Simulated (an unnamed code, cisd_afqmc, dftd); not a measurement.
Species: HO, charge 0, doublet. HO (SMILES [OH], doublet).
B3LYP-D3(BJ)/def2-TZVP minimum from the unnamed code:
```
O
H 1 0.9767
```
Charge 0, spin multiplicity 2.

Wanted: enthalpy of formation at 298 K (by atomisation, with harmonic B3LYP-D3(BJ) thermal terms and the atoms' measured values of the G2/97 table; no spin-orbit terms), in kcal/mol. Radicals and triplets start from unrestricted determinants; spin-orbit coupling is neglected. Correlated methods leave the cores frozen. Rows without X2C or -DK are non-relativistic. The Monte Carlo rows (phaseless AFQMC, CISD trial, step 0.005/hartree) carry one-sigma bars that omit the constraint's bias. Outlying blocks are dropped, and bars are widened where a walk drifts. Over all cases where full CI ran beside it in this data, AFQMC minus full CI had a median of +0.1 mEh and passed +0.4 mEh in a tenth of the cases. CBS(X,Y): correlation extrapolated as X^-3, Hartree-Fock from the larger set (Q,5: extrapolated as (X+1)exp(-9√X)). A bracket is a step between two methods taken in the basis named. Functionals run without relativity, which enters their misses. Double hybrids freeze cores in their MP2 part. 'core' is core correlation in cc-pwCVTZ, 'X2C' scalar relativity in cc-pVTZ-DK, both at CCSD(T). Full CI freezes restricted core orbitals, also for open shells; the composite that ends in it estimates full CI at the basis-set limit. Where a partner has so few electrons that a lower coupled-cluster level is exact, that level stands in.

Measured: 9.4 kcal/mol, 39.3 kJ/mol (G2/97 table in ASE (Curtiss et al.)). This is an older value that later measurements have revised downward, which accounts for much of the composites' miss. Atomic spin-orbit terms, which the calculations lack, would raise the computed values, but the radical's own term (²Π ground state), also left out, nearly cancels them.

| level | program | enthalpy of formation at 298 K (kcal/mol) | error against that value |
|---|---|---|---|
| HF/cc-pVDZ | unnamed code | 51.8 | 42.4 |
| HF/cc-pVTZ | unnamed code | 48.5 | 39.1 |
| B3LYP-D4/def2-TZVPD | unnamed code + dftd4 | 8.4 | -1.0 |
| B2GP-PLYP-D4/def2-TZVPD | unnamed code + dftd4 | 11.9 | 2.5 |
| B2GP-PLYP/def2-TZVPD | unnamed code | 11.9 | 2.5 |
| CCSD(T)/aug-cc-pVTZ | unnamed code | 11.2 | 1.8 |
| CCSD(T)/CBS(cc-pVTZ,cc-pVQZ) | unnamed code | 9.0 | -0.4 |
| CCSDT(Q)/cc-pVQZ | unnamed code | 10.4 | 1.0 |
| AFQMC/CISD/aug-cc-pVQZ | cisd_afqmc | 9.6 ± 0.2 | 0.2 |
| CCSD(T)/CBS(cc-pVQZ,cc-pV5Z) + [CCSDT(Q) - CCSD(T)]/cc-pVQZ + [CCSDTQ - CCSDT(Q)]/cc-pVDZ + core + X2C | unnamed code | 8.7 | -0.7 |
| CCSD(T)/CBS(cc-pVQZ,cc-pV5Z) + [CCSDT(Q) - CCSD(T)]/cc-pV5Z + [FCI - CCSDT(Q)]/cc-pVDZ + core + X2C | unnamed code | 8.7 | -0.7 |
